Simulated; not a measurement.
# BHO (singlet): trial inputs and their diagnosis at distance B1–O2 = 1.677 Å

4 inputs are run for BHO (singlet) as typed; the log has to tell whether the result can be used and what must change.

The runs use an electronic-structure code, Gaussian basis; the settings change from run to run.

22 further runs of the same task are left out: 8 for a known fault of the program, 8 that didn't finish, 6 set aside as unsound or not needed.

## (1) The system

The geometry derives from a PBE0/def2-TZVP stationary point (not a proven minimum). One bond is set to the value named and the two fragments are kept rigid.

3 atoms, charge 0, spin multiplicity 1.

Atoms are counted from 1 here; the program's logs count them from 0.

Bond lengths: B1–O2 1.677 Å, B1–H3 1.173 Å. Angles: O2–B1–H3 180.0°.

Geometry (Å):

```xyz
3

B     0.0000    0.0000    0.1681
O     0.0000    0.0000   -1.5089
H     0.0000    0.0000    1.3408
```

## (2) Input 1

Contents of in.yaml:

```yaml
crystal:
  periodic: [false, false, false]
  atoms:
    - {symbol: B, position_ang: [0.000000, 0.000000, 0.168098]}
    - {symbol: O, position_ang: [0.000000, 0.000000, -1.508902]}
    - {symbol: H, position_ang: [0.000000, 0.000000, 1.340805]}
basis:
  gaussian: {orbitals: 6-31G}
correlation: {active_space: {window: {electrons: 2, orbitals: 2}, states: [{multiplicity: 1, weights: [1, 1]}], root: 2}}
```

Started as:

```sh
> dft run in.yaml --threads 1 --pin off --events-out ev --progress --plain --max-ram 2393MiB
```

Standard output:

```text
Error: the active space averages no state 2, counted from zero
```

Wall time 0.03 s (1 thread of Intel Xeon Platinum 8375C at 2.90GHz, shared host).

What is wrong: The run was refused. The root asked for lies beyond the states averaged. Cure: average more states or name a lower root.

## (3) Input 2

Contents of in.yaml:

```yaml
crystal:
  periodic: [false, false, false]
  atoms:
    - {symbol: B, position_ang: [0.000000, 0.000000, 0.168098]}
    - {symbol: O, position_ang: [0.000000, 0.000000, -1.508902]}
    - {symbol: H, position_ang: [0.000000, 0.000000, 1.340805]}
basis:
  gaussian: {orbitals: 6-31G}
magnetization: {spin_polarized: false}
hamiltonian: {pseudopotentials: {relativity: scalar}}
correlation: {method: ccsd_t, frozen_orbitals: {B: 9}}
accuracy: high
```

Same command.

Standard output:

```text
Functional definition: HF
  name "HF"
  cite "Fock, Z. Phys. 61, 126 (1930) doi:10.1007/BF01340294"
  parent pbe
  exchange = exact_x
  correlation = 0
Error: "frozen_orbitals" has no count for O
```

Wall time 0.06 s (1 thread of Intel Xeon Platinum 8375C at 2.90GHz, shared host).

What is wrong: The run was refused. The frozen-orbital counts are incomplete or too large. Fix: leave frozen_orbitals out, or give each element a count that its core has.

## (4) Input 3

Contents of in.yaml:

```yaml
crystal:
  periodic: [false, false, false]
  atoms:
    - {symbol: B, position_ang: [0.000000, 0.000000, 0.168098]}
    - {symbol: O, position_ang: [0.000000, 0.000000, -1.508902]}
    - {symbol: H, position_ang: [0.000000, 0.000000, 1.340805]}
basis:
  gaussian: {orbitals: STO-3G}
correlation: {active_space: {window: {electrons: 2, orbitals: 2}, places: [1, 2]}}
scf: {lower_state_search: light}
```

The command is unchanged.

Standard output:

```text
Error: invalid value for `correlation.active_space`: name one of window, places and ras
```

Wall time 0.03 s (1 thread of Intel Xeon Platinum 8375C at 2.90GHz, shared host).

Diagnosis: The run was refused. The active space is defined twice. To mend it, keep one definition.

## (5) Input 4

Contents of in.yaml:

```yaml
crystal:
  periodic: [false, false, false]
  atoms:
    - {symbol: B, position_ang: [0.000000, 0.000000, 0.168098]}
    - {symbol: O, position_ang: [0.000000, 0.000000, -1.508902]}
    - {symbol: H, position_ang: [0.000000, 0.000000, 1.340805]}
basis:
  gaussian: {orbitals: "6-31++G**", fitting: {mean_field: def2-universal-jkfit}}
hamiltonian: {xc: r2scan}
correlation: {active_space: {window: {electrons: 2, orbitals: 2}}}
```

Same command.

Standard output:

```text
Error: invalid value for `correlation.active_space`: it starts from restricted Hartree–Fock orbitals; set hamiltonian.xc: hf without magnetization.spin_polarized
```

Run time: 0.03 s. Hardware: 1 thread of Intel Xeon Platinum 8375C at 2.90GHz, shared host.

**Diagnosis.** The run was refused. An active space is asked on a functional's orbitals. Fix: start from Hartree-Fock.

## (6) Summary

```csv
input,level,ended,cause,time
1,"CASSCF(2,2)/6-31G",refused,the root asked for lies beyond the states averaged,0.03 s
2,CCSD(T) on RHF/6-31G,refused,the frozen-orbital counts are incomplete or too large,0.06 s
3,"CASSCF(2,2)/STO-3G",refused,the active space is defined twice,0.03 s
4,"CASSCF(2,2)/6-31++G**",refused,an active space is asked on a functional's orbitals,0.03 s
```

4 refused.
